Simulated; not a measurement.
System: rock-salt SnTe (cubic form, which distorts at low temperature). Method: PBE-D3(BJ) (plane waves, PAW).

Settings: plane-wave cutoff 500 eV, 12×12×12 k mesh, Fermi–Dirac smearing 0.05 eV, scalar-relativistic PAW data made under PBE.

Cell (relaxed at this level; an interatomic distance lies near a switch of the D3(BJ) dispersion term, which can move the cell):

Space group Fm-3m (No. 225); a = 6.310 Å, b = 6.310 Å, c = 6.310 Å, α = 90.00°, β = 90.00°, γ = 90.00°

| atom | site | symmetry | x | y | z |
|---|---|---|---|---|---|
| Sn | 4a | m-3m | 0.0000 | 0.0000 | 0.0000 |
| Te | 4b | m-3m | 0.5000 | 0.5000 | 0.5000 |
(The calculation used a cell of 2 atoms; values per cell refer to that cell.)

**Question.** Give the computed band gap on the k mesh.

**Answer.** 
band gap: 0.08 eV (smallest gap on the k mesh, under three smearing widths, so not firm; the bands may come closer or touch between mesh points)

Measured, for comparison: band gap 0.3 eV (4 K, zero-point motion not removed, bulk gap, ARPES or transport; rounded; as tabulated in Ando (2013), arXiv:1304.5693).

Note: symmetry holds this phase in the static calculation, where it need not be a minimum.

Spin–orbit coupling is not included; with these elements it can move the gap by several tenths of an eV or more.

Computed values are for the static lattice.

The result took roughly 19 core-seconds.
